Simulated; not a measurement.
AlNi (CsCl type, Pm-3m) is relaxed with plane-wave PAW LDA. What lattice parameters of the conventional cell result?

a = 2.833 Å.

Measured, for comparison: a (Å) 2.882 [static lattice; 0 K; as given in H. Levämäki, M. P. J. Punkkinen, K. Kokko et al., Physical Review B (2014), arXiv:1402.3671] against 2.833. The calculation is for a static lattice.

The cell was relaxed with LDA under the symmetry of its start; of distortions, only those at the zone centre were tested. No spin polarisation was allowed.

Potentials: the later of the program's two PAW sets.
